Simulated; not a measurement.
# Property card for Ga2O3

Ga₂O₃:
```
Ga2O3
1.0
    6.22730     1.54161     0.00000
   -6.22730     1.54161     0.00000
   -1.39202     0.00000     5.71006
Ga O
4 6
Direct
  0.34150   0.65850   0.68577
  0.65850   0.34150   0.31423
  0.91008   0.08992   0.20525
  0.08992   0.91008   0.79475
  0.50398   0.49602   0.74333
  0.49602   0.50398   0.25667
  0.82631   0.17369   0.43567
  0.17369   0.82631   0.56433
  0.16353   0.83647   0.10922
  0.83647   0.16353   0.89078
```

Space group C2/m (No. 12); conventional cell a = 12.4546 Å, b = 3.0832 Å, c = 5.8773 Å, α = 90.00°, β = 103.70°, γ = 90.00°.

Method: DFT-PBE with PAW potentials. The cell and atoms are relaxed at this level. Other levels are named where they apply.

Cell and energy:

| Property | Result |
|---|---|
| Volume per atom | 10.96 Å³ |
| Density | 5.68 g/cm³ |
| Formation energy from the elements (no fitted shifts) | -1.81 eV/atom |

Electronic structure:

| Quantity | Value |
|---|---|
| Band gap | 2.01 eV (smallest direct gap 2.03 eV) |
| Valence-band maximum | on the M2–D line, 19 % of the way from M2 (k = 0.448, 0.458, -0.500 in fractions of the reciprocal vectors) |
| Conduction-band minimum | at Γ |

Measured values beside these (the calculation is for a static lattice, so differences also hold thermal and zero-point effects unless the basis says static lattice):

| quantity | measured | PBE | basis and source |
|---|---|---|---|
| gap (eV) | 4.85 | 2.01 (no spin–orbit coupling) | ARPES, indirect, as cited; room temperature; as given in Kelsey A. Mengle, Guangsha Shi, Dylan Bayerl et al., Applied Physics Letters (2016), arXiv:1902.02681 |

Symmetry was held in the PBE relaxation. The references are the lowest solids computed at this level, not always the standard phases (solids in place of the gases). Scalar-relativistic: spin–orbit coupling is off unless named, which matters more the heavier the elements.

Potentials: the later of the program's two PAW sets.
